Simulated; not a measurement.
TiC (rock salt, Fm-3m), PBEsol in a plane-wave PAW code, all energies at zero smearing, with the estimated change up to a 700 eV cutoff added, with one set of potentials and settings (totals compare only within such a set). Cell of 2 atoms (1 Ti, 1 C): -2722.423 eV.

```
element                reference phase  E (eV/atom)
-------  -----------------------------  -----------
Ti         P6/mmm, 3 atoms in the cell   -2473.9117
C        P6_3/mmc, 4 atoms in the cell    -246.6950
```

Formation energy per atom, worked out: (-2722.423 − 1×(-2473.9117) − 1×(-246.6950))/2 = -0.908 eV/atom (-88 kJ per mol of atoms), at 0 K, without zero-point energy or fitted corrections.

Measured, for comparison: ΔH_f (eV/atom) -0.96 [room temperature; 298 K; as given in Amanda Wang, Ryan Kingsbury, Matthew McDermott et al., Scientific Reports (2021), doi:10.1038/s41598-021-94550-5] against -0.91. The calculation is for a static lattice.

The cell was relaxed with PBEsol under the symmetry of its start; of distortions, only those at the zone centre were tested. The run is not spin-polarised. The references are the lowest solids computed at this level, not always the standard phases.

Potentials: the later of the program's two PAW sets.
